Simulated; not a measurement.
# SiOF (doublet): PBE, BLYP, r2SCAN, B97M-V, PBE0, B3LYP, wB97M-V, B2PLYP over vertical spin and charge gaps, def2-QZVPP

Aim: run SiOF (doublet) with these functionals over vertical spin and charge gaps, and hold them against the top wave-function level at the same points.

Computed with an electronic-structure code, Gaussian basis. Level: def2-QZVPP, all electrons in the functionals, frozen cores in the correlation of double hybrids and RPA.

Plan: PBE, BLYP, r2SCAN, B97M-V, PBE0, B3LYP, wB97M-V, B2PLYP, at charge 0, doublet; charge 0, quartet; charge 1, singlet; charge 1, triplet.

2 further runs of the same task are left out: 2 set aside as unsound or not needed.

## 1. What is computed

The geometry is a PBE0/def2-TZVP stationary point (not a proven minimum).

3 atoms, charge 0, spin multiplicity 2.

Atoms are counted from 1 here; the program's logs count them from 0.

Bond lengths: F1–Si2 1.587 Å, Si2–O3 1.520 Å. Angles: F1–Si2–O3 126.9°.

As a file:

```
F     0.0000   -0.2796    1.3465
Si    0.0000    0.3829   -0.0952
O     0.0000   -0.3401   -1.4318
```

No dispersion term is added; B97M-V, wB97M-V hold VV10 nonlocal correlation. B3LYP takes the VWN-RPA correlation.

The geometry shown and the zero of energy belong to the point charge 0, doublet. The yardstick, UCCSD(T), and other wave-function levels (R restricted, U unrestricted, valence and pair active spaces) come from earlier runs.

## 2. PBE, charge 0, doublet

in.yaml reads:

```yaml
crystal:
  periodic: [false, false, false]
  atoms:
    - {symbol: F, position_ang: [0.000000, -0.279589, 1.346482]}
    - {symbol: Si, position_ang: [0.000000, 0.382864, -0.095161]}
    - {symbol: O, position_ang: [0.000000, -0.340087, -1.431827]}
basis:
  gaussian: {orbitals: "def2-QZVPP.json"}
magnetization: {spin_polarized: true, initial_magnetization: 1}
hamiltonian: {xc: {name: PBE}}
output: {orbitals: {seedname: orbitals}}
```

Launch:

```console
> dft run in.yaml --threads 1 --pin off --events-out ev --progress --plain --max-ram 2393MiB
```

The program printed, shortened:

```text
Functional definition: PBE
  name "PBE"
  cite "Perdew, Burke & Ernzerhof, Phys. Rev. Lett. 77, 3865 (1996) doi:10.1103/PhysRevLett.77.3865"
  parent pbe
[...]
718 factors; their error is unknown
[...]
mean field -12636.50336681 eV, -464.3829334005 hartree, gradient 2.8e-5 eV, S^2 0.753585; 0 other end points of the search recorded, 0 dependent functions left out
reference -12636.50340184 eV, -464.3829346881 hartree; 16, 15 occupied and 168, 169 virtual orbitals, 718 factors
Total energy: -12636.50340184 eV, -464.3829346881 hartree
```

Wall time 3.9 s (1 thread of Arm Neoverse V2, shared host).

From the report: ⟨S²⟩ of the determinant 0.754 (pure doublet: 0.75).

## 3. PBE, charge 0, quartet

Changes to in.yaml since step 2:

```diff
@@ -8,3 +8,3 @@
   gaussian: {orbitals: "def2-QZVPP.json"}
-magnetization: {spin_polarized: true, initial_magnetization: 1}
+magnetization: {spin_polarized: true, initial_magnetization: 3}
 hamiltonian: {xc: {name: PBE}}
```

The command is unchanged.

The program printed, shortened:

```text
Functional definition: PBE
  name "PBE"
  cite "Perdew, Burke & Ernzerhof, Phys. Rev. Lett. 77, 3865 (1996) doi:10.1103/PhysRevLett.77.3865"
  parent pbe
[...]
718 factors; their error is unknown
[...]
mean field -12631.37771192 eV, -464.1945690579 hartree, gradient 2.4e-6 eV, S^2 3.753220; 4 other end points of the search recorded, 0 dependent functions left out
reference -12631.37775303 eV, -464.1945705686 hartree; 17, 14 occupied and 167, 170 virtual orbitals, 718 factors
Total energy: -12631.37775303 eV, -464.1945705686 hartree
```

Wall time 18 s (1 thread of Arm Neoverse V2, shared host); peak memory 0.35 GiB.

From the report: ⟨S²⟩ of the determinant 3.753 (pure quartet: 3.75).

From charge 0, doublet: +5.126 eV.

## 4. PBE, charge 1, singlet

Changes to in.yaml since step 3:

```diff
@@ -8,3 +8,4 @@
   gaussian: {orbitals: "def2-QZVPP.json"}
-magnetization: {spin_polarized: true, initial_magnetization: 3}
+total_charge: 1
+magnetization: {spin_polarized: true, initial_magnetization: 0}
 hamiltonian: {xc: {name: PBE}}
```

The command is unchanged.

The program printed, shortened:

```text
Functional definition: PBE
  name "PBE"
  cite "Perdew, Burke & Ernzerhof, Phys. Rev. Lett. 77, 3865 (1996) doi:10.1103/PhysRevLett.77.3865"
  parent pbe
[...]
718 factors; their error is unknown
[...]
mean field -12625.74664894 eV, -463.9876313101 hartree, gradient 2.7e-6 eV, S^2 0.000000; 6 other end points of the search recorded, 0 dependent functions left out
reference -12625.74667867 eV, -463.9876324027 hartree; 15, 15 occupied and 169, 169 virtual orbitals, 718 factors
Total energy: -12625.74667867 eV, -463.9876324027 hartree
```

Run time: 21 s. Hardware: 1 thread of Arm Neoverse V2, shared host; peak memory 0.34 GiB.

From the report: ⟨S²⟩ of the determinant 0.000 (pure singlet: 0.00).

From charge 0, doublet: +10.757 eV.

## 5. PBE, charge 1, triplet

Changes to in.yaml since step 4:

```diff
@@ -9,3 +9,3 @@
 total_charge: 1
-magnetization: {spin_polarized: true, initial_magnetization: 0}
+magnetization: {spin_polarized: true, initial_magnetization: 2}
 hamiltonian: {xc: {name: PBE}}
```

The command is unchanged.

The program printed, shortened:

```text
Functional definition: PBE
  name "PBE"
  cite "Perdew, Burke & Ernzerhof, Phys. Rev. Lett. 77, 3865 (1996) doi:10.1103/PhysRevLett.77.3865"
  parent pbe
[...]
718 factors; their error is unknown
[...]
mean field -12624.39009529 eV, -463.9377788830 hartree, gradient 2.5e-6 eV, S^2 2.003259; 4 other end points of the search recorded, 0 dependent functions left out
reference -12624.39012689 eV, -463.9377800442 hartree; 16, 14 occupied and 168, 170 virtual orbitals, 718 factors
Total energy: -12624.39012689 eV, -463.9377800442 hartree
```

It took 11 s on 1 thread of Arm Neoverse V2, shared host; peak memory 0.31 GiB.

From the report: ⟨S²⟩ of the determinant 2.003 (pure triplet: 2.00).

From charge 0, doublet: +12.113 eV.

## 6. BLYP, charge 0, doublet

Changes to in.yaml since step 5:

```diff
@@ -8,5 +8,3 @@
   gaussian: {orbitals: "def2-QZVPP.json"}
-total_charge: 1
-magnetization: {spin_polarized: true, initial_magnetization: 2}
-hamiltonian: {xc: {name: PBE}}
-output: {orbitals: {seedname: orbitals}}
+magnetization: {spin_polarized: true, initial_magnetization: 1}
+hamiltonian: {xc: {name: BLYP}}
```

Same command.

The program printed, shortened:

```text
Functional definition: BLYP
  name "BLYP"
  cite "Becke, Phys. Rev. A 38, 3098 (1988) doi:10.1103/PhysRevA.38.3098"
  cite "Lee, Yang & Parr, Phys. Rev. B 37, 785 (1988) doi:10.1103/PhysRevB.37.785"
[...]
718 factors; their error is unknown
[...]
mean field -12645.05173373 eV, -464.6970800907 hartree, gradient 1.9e-5 eV, S^2 0.752707; 0 other end points of the search recorded, 0 dependent functions left out
reference -12645.05199902 eV, -464.6970898398 hartree; 16, 15 occupied and 168, 169 virtual orbitals, 718 factors
Total energy: -12645.05199902 eV, -464.6970898398 hartree
```

It took 4.2 s on 1 thread of Arm Neoverse V2, shared host.

From the report: ⟨S²⟩ of the determinant 0.753 (pure doublet: 0.75).

## 7. BLYP, charge 0, quartet

Changes to in.yaml since step 6:

```diff
@@ -8,3 +8,3 @@
   gaussian: {orbitals: "def2-QZVPP.json"}
-magnetization: {spin_polarized: true, initial_magnetization: 1}
+magnetization: {spin_polarized: true, initial_magnetization: 3}
 hamiltonian: {xc: {name: BLYP}}
```

Same command.

The program printed, shortened:

```text
Functional definition: BLYP
  name "BLYP"
  cite "Becke, Phys. Rev. A 38, 3098 (1988) doi:10.1103/PhysRevA.38.3098"
  cite "Lee, Yang & Parr, Phys. Rev. B 37, 785 (1988) doi:10.1103/PhysRevB.37.785"
[...]
718 factors; their error is unknown
[...]
mean field -12639.78258826 eV, -464.5034425661 hartree, gradient 4.3e-6 eV, S^2 3.753206; 4 other end points of the search recorded, 0 dependent functions left out
reference -12639.78286094 eV, -464.5034525870 hartree; 17, 14 occupied and 167, 170 virtual orbitals, 718 factors
Total energy: -12639.78286094 eV, -464.5034525870 hartree
```

Wall time 16 s (1 thread of Arm Neoverse V2, shared host); peak memory 0.35 GiB.

From the report: ⟨S²⟩ of the determinant 3.753 (pure quartet: 3.75).

From charge 0, doublet: +5.269 eV.

## 8. BLYP, charge 1, singlet

Changes to in.yaml since step 7:

```diff
@@ -8,3 +8,4 @@
   gaussian: {orbitals: "def2-QZVPP.json"}
-magnetization: {spin_polarized: true, initial_magnetization: 3}
+total_charge: 1
+magnetization: {spin_polarized: true, initial_magnetization: 0}
 hamiltonian: {xc: {name: BLYP}}
```

Launched as before.

The program printed, shortened:

```text
Functional definition: BLYP
  name "BLYP"
  cite "Becke, Phys. Rev. A 38, 3098 (1988) doi:10.1103/PhysRevA.38.3098"
  cite "Lee, Yang & Parr, Phys. Rev. B 37, 785 (1988) doi:10.1103/PhysRevB.37.785"
[...]
718 factors; their error is unknown
[...]
mean field -12634.41480382 eV, -464.3061801266 hartree, gradient 2.4e-6 eV, S^2 0.000000; 6 other end points of the search recorded, 0 dependent functions left out
reference -12634.41504982 eV, -464.3061891668 hartree; 15, 15 occupied and 169, 169 virtual orbitals, 718 factors
Total energy: -12634.41504982 eV, -464.3061891668 hartree
```

It took 24 s on 1 thread of Arm Neoverse V2, shared host; peak memory 0.34 GiB.

From the report: ⟨S²⟩ of the determinant 0.000 (pure singlet: 0.00).

From charge 0, doublet: +10.637 eV.

## 9. BLYP, charge 1, triplet

Changes to in.yaml since step 8:

```diff
@@ -9,3 +9,3 @@
 total_charge: 1
-magnetization: {spin_polarized: true, initial_magnetization: 0}
+magnetization: {spin_polarized: true, initial_magnetization: 2}
 hamiltonian: {xc: {name: BLYP}}
```

Launched as before.

The program printed, shortened:

```text
Functional definition: BLYP
  name "BLYP"
  cite "Becke, Phys. Rev. A 38, 3098 (1988) doi:10.1103/PhysRevA.38.3098"
  cite "Lee, Yang & Parr, Phys. Rev. B 37, 785 (1988) doi:10.1103/PhysRevB.37.785"
[...]
718 factors; their error is unknown
[...]
mean field -12633.03214768 eV, -464.2553684503 hartree, gradient 5.2e-6 eV, S^2 2.003106; 4 other end points of the search recorded, 0 dependent functions left out
reference -12633.03239270 eV, -464.2553774546 hartree; 16, 14 occupied and 168, 170 virtual orbitals, 718 factors
Total energy: -12633.03239270 eV, -464.2553774546 hartree
```

Wall time 13 s (1 thread of Arm Neoverse V2, shared host); peak memory 0.3 GiB.

From the report: ⟨S²⟩ of the determinant 2.003 (pure triplet: 2.00).

From charge 0, doublet: +12.020 eV.

## 10. r2SCAN, charge 0, doublet

Changes to in.yaml since step 9:

```diff
@@ -8,4 +8,3 @@
   gaussian: {orbitals: "def2-QZVPP.json"}
-total_charge: 1
-magnetization: {spin_polarized: true, initial_magnetization: 2}
-hamiltonian: {xc: {name: BLYP}}
+magnetization: {spin_polarized: true, initial_magnetization: 1}
+hamiltonian: {xc: {name: r2SCAN}}
```

Launched as before.

The program printed, shortened:

```text
Functional definition: r2SCAN
  name "r2SCAN"
  cite "Furness, Kaplan, Ning, Perdew & Sun, J. Phys. Chem. Lett. 11, 8208 (2020) doi:10.1021/acs.jpclett.0c02405"
  cite "Furness, Kaplan, Ning, Perdew & Sun, J. Phys. Chem. Lett. 11, 9248 (2020) doi:10.1021/acs.jpclett.0c03077"
  parent r2scan
[...]
718 factors; their error is unknown
[...]
mean field -12642.24234617 eV, -464.5938370022 hartree, gradient 4.6e-5 eV, S^2 0.757635; 0 other end points of the search recorded, 0 dependent functions left out
reference -12642.24235886 eV, -464.5938374684 hartree; 16, 15 occupied and 168, 169 virtual orbitals, 718 factors
Total energy: -12642.24235886 eV, -464.5938374684 hartree
```

Wall time 10 s (1 thread of Arm Neoverse V2, shared host).

From the report: ⟨S²⟩ of the determinant 0.758 (pure doublet: 0.75).

## 11. r2SCAN, charge 0, quartet

Changes to in.yaml since step 10:

```diff
@@ -8,3 +8,3 @@
   gaussian: {orbitals: "def2-QZVPP.json"}
-magnetization: {spin_polarized: true, initial_magnetization: 1}
+magnetization: {spin_polarized: true, initial_magnetization: 3}
 hamiltonian: {xc: {name: r2SCAN}}
```

Launched as before.

The program printed, shortened:

```text
Functional definition: r2SCAN
  name "r2SCAN"
  cite "Furness, Kaplan, Ning, Perdew & Sun, J. Phys. Chem. Lett. 11, 8208 (2020) doi:10.1021/acs.jpclett.0c02405"
  cite "Furness, Kaplan, Ning, Perdew & Sun, J. Phys. Chem. Lett. 11, 9248 (2020) doi:10.1021/acs.jpclett.0c03077"
  parent r2scan
[...]
718 factors; their error is unknown
[...]
mean field -12637.49960136 eV, -464.4195443449 hartree, gradient 2.2e-6 eV, S^2 3.756129; 2 other end points of the search recorded, 0 dependent functions left out
reference -12637.49961736 eV, -464.4195449332 hartree; 17, 14 occupied and 167, 170 virtual orbitals, 718 factors
Total energy: -12637.49961736 eV, -464.4195449332 hartree
```

It took 48 s on 1 thread of Arm Neoverse V2, shared host; peak memory 0.4 GiB.

From the report: ⟨S²⟩ of the determinant 3.756 (pure quartet: 3.75).

From charge 0, doublet: +4.743 eV.

## 12. r2SCAN, charge 1, singlet

Changes to in.yaml since step 11:

```diff
@@ -8,3 +8,4 @@
   gaussian: {orbitals: "def2-QZVPP.json"}
-magnetization: {spin_polarized: true, initial_magnetization: 3}
+total_charge: 1
+magnetization: {spin_polarized: true, initial_magnetization: 0}
 hamiltonian: {xc: {name: r2SCAN}}
```

Launched as before.

The program printed, shortened:

```text
Functional definition: r2SCAN
  name "r2SCAN"
  cite "Furness, Kaplan, Ning, Perdew & Sun, J. Phys. Chem. Lett. 11, 8208 (2020) doi:10.1021/acs.jpclett.0c02405"
  cite "Furness, Kaplan, Ning, Perdew & Sun, J. Phys. Chem. Lett. 11, 9248 (2020) doi:10.1021/acs.jpclett.0c03077"
  parent r2scan
[...]
718 factors; their error is unknown
[...]
mean field -12631.29874190 eV, -464.1916669631 hartree, gradient 1.4e-5 eV, S^2 0.283267; 5 other end points of the search recorded, 0 dependent functions left out
reference -12631.29875132 eV, -464.1916673091 hartree; 15, 15 occupied and 169, 169 virtual orbitals, 718 factors
Total energy: -12631.29875132 eV, -464.1916673091 hartree
```

Wall time 31 s (1 thread of Arm Neoverse V2, shared host); peak memory 0.35 GiB.

From the report: ⟨S²⟩ of the determinant 0.283 (pure singlet: 0.00).

From charge 0, doublet: +10.944 eV.

## 13. r2SCAN, charge 1, triplet

Changes to in.yaml since step 12:

```diff
@@ -9,3 +9,3 @@
 total_charge: 1
-magnetization: {spin_polarized: true, initial_magnetization: 0}
+magnetization: {spin_polarized: true, initial_magnetization: 2}
 hamiltonian: {xc: {name: r2SCAN}}
```

The command is unchanged.

The program printed, shortened:

```text
Functional definition: r2SCAN
  name "r2SCAN"
  cite "Furness, Kaplan, Ning, Perdew & Sun, J. Phys. Chem. Lett. 11, 8208 (2020) doi:10.1021/acs.jpclett.0c02405"
  cite "Furness, Kaplan, Ning, Perdew & Sun, J. Phys. Chem. Lett. 11, 9248 (2020) doi:10.1021/acs.jpclett.0c03077"
  parent r2scan
[...]
718 factors; their error is unknown
[...]
mean field -12630.32438285 eV, -464.1558599284 hartree, gradient 3.4e-6 eV, S^2 2.006055; 1 other end points of the search recorded, 0 dependent functions left out
reference -12630.32439310 eV, -464.1558603049 hartree; 16, 14 occupied and 168, 170 virtual orbitals, 718 factors
Total energy: -12630.32439310 eV, -464.1558603049 hartree
```

Run time: 21 s. Hardware: 1 thread of Arm Neoverse V2, shared host; peak memory 0.36 GiB.

From the report: ⟨S²⟩ of the determinant 2.006 (pure triplet: 2.00).

From charge 0, doublet: +11.918 eV.

(Continued in part 2 of 3.)
